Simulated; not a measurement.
For SnSe (Pnma, No. 62), PBEsol (PAW) gives:

| Quantity | Result |
|---|---|
| bulk modulus | 36.0 GPa |
| cohesive energy | 3.73 eV/atom |
| band gap | 0.36 eV |

Task: What does r²SCAN (PAW) give for the same quantities?

Result: 
- bulk modulus: 22.1 GPa (falls by 39 %)
- cohesive energy: 3.35 eV/atom (drops by 0.38 eV/atom)
- band gap: 1.01 eV (rises by 0.65 eV)

For comparison: band gap 0.91 eV (measured, temperature not stated, not corrected to a static lattice, compiled measured gap; kind and temperature not stated; as tabulated in Kothakonda et al. (2022), arXiv:2208.02841).

Changes are worked out from the printed values.

Unless a cell is named, each level is at its own relaxed cell (PBEsol 25.87, r²SCAN 28.28 Å³/atom).

Levels without +SOC leave out spin–orbit coupling, which shifts energies and cells of such heavy elements.

Spin–orbit coupling is included only where a level's name says +SOC; with heavier elements it mostly lowers gaps and can invert bands. Density-functional gaps are differences of (generalised) Kohn–Sham levels.

Caveats: for a layered or molecular solid the relaxed cell lies over 5 % above the published volume, where the minimum can be shallow (r²SCAN); the bulk modulus is −V dP/dV from two relaxed cells at ±2 % in volume (PBEsol, r²SCAN); the cell comes from a level without a dispersion term, which matters for the spacing of layers, chains or molecules (PBEsol, r²SCAN). The program's density-functional and Hartree–Fock values are scalar-relativistic unless marked +SOC, with PAW data made under PBE.
